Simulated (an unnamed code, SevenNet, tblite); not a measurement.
# Ladder of methods for the c axis length of chalcopyrite ZnGeP₂

Reference value: 10.74 Å (measured, temperature not stated, no zero-point or thermal correction; as tabulated in Rashkeev et al. (1999), arXiv:cond-mat/9809378).

```tsv
level (code)	value (Å)
GFN1-xTB (tblite)	10.847
SevenNet-0	10.844
LDA (unnamed code)	?
BLYP (unnamed code)	11.053
PBE (unnamed code)	10.844
PBEsol (unnamed code)	10.708
revPBE (unnamed code)	10.911
RPBE (unnamed code)	?
PBE-D4 (unnamed code)	10.715
PBEsol-D3(BJ) (unnamed code)	?
rVV10 (unnamed code)	?
HSE06 (unnamed code)	10.742
```

Q: Complete the blanks.

A: 
- LDA (unnamed code), value (Å): 10.625
- RPBE (unnamed code), value (Å): 10.937
- PBEsol-D3(BJ) (unnamed code), value (Å): 10.611
- rVV10 (unnamed code), value (Å): 10.897

Differences against the reference: GFN1-xTB +1.00 %, SevenNet-0 +0.97 %, LDA -1.07 %, BLYP +2.91 %, PBE +0.97 %, PBEsol -0.30 %, revPBE +1.59 %, RPBE +1.83 %, PBE-D4 -0.23 %, PBEsol-D3(BJ) -1.20 %, rVV10 +1.46 %, HSE06 +0.02 %.

The reference's temperature isn't stated, so close values are not ranked against it. Off by more than 1.75 %, or 2.45 % on the side where a correction would as a rule narrow the miss (bounds picked here): BLYP (+2.91 %), RPBE (+1.83 %).

The measured value isn't corrected to a static lattice, so vibrations enter the comparison.  GFN1-xTB: the method was fitted mainly to molecules. GFN1-xTB: the run uses a supercell at the zone centre in place of a k mesh. Cutoffs and k meshes differ between the levels. The unnamed code's density-functional and Hartree–Fock values are scalar-relativistic unless marked +SOC, with PAW data made under PBE.

Machine-learned potentials (SevenNet-0) are trained on DFT data: a solid inside that data is no test of them.

Differences are worked out from the printed values.
